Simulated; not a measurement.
ScIr$_{2}$ (cubic Laves (MgCu2 type), Fd-3m), PBE (plane waves, PAW), all energies at zero smearing, with the estimated change up to a 700 eV cutoff added, with one set of potentials and settings (totals compare only within such a set). Cell of 6 atoms (4 Ir, 2 Sc): -52017.325 eV.

```json
[
 {"element": "Ir", "reference phase": "Fm-3m, 1 atoms in the cell", "E (eV/atom)": "-11935.3137"},
 {"element": "Sc", "reference phase": "P6_3/mmc, 2 atoms in the cell", "E (eV/atom)": "-2135.8097"}
]
```

Formation energy per atom, worked out: (-52017.325 − 4×(-11935.3137) − 2×(-2135.8097))/6 = -0.742 eV/atom (-72 kJ per mol of atoms), at 0 K, without zero-point energy or fitted corrections.

Measured, for comparison: ΔH_f (eV/atom) -0.69 [room temperature; 298 K; as given in Amanda Wang, Ryan Kingsbury, Matthew McDermott et al., Scientific Reports (2021), doi:10.1038/s41598-021-94550-5] against -0.74. The calculation is for a static lattice.

The workflow started from an entry of the Crystallography Open Database (COD). Its standing as an ambient phase is unchecked. The PBE relaxation kept the symmetry of its start; its stability against distortions is not shown here. The run is not spin-polarised. The references are the lowest solids computed at this level, not always the standard phases. Spin–orbit coupling is left out wherever it is not named.

Potentials: the later of the program's two PAW sets.
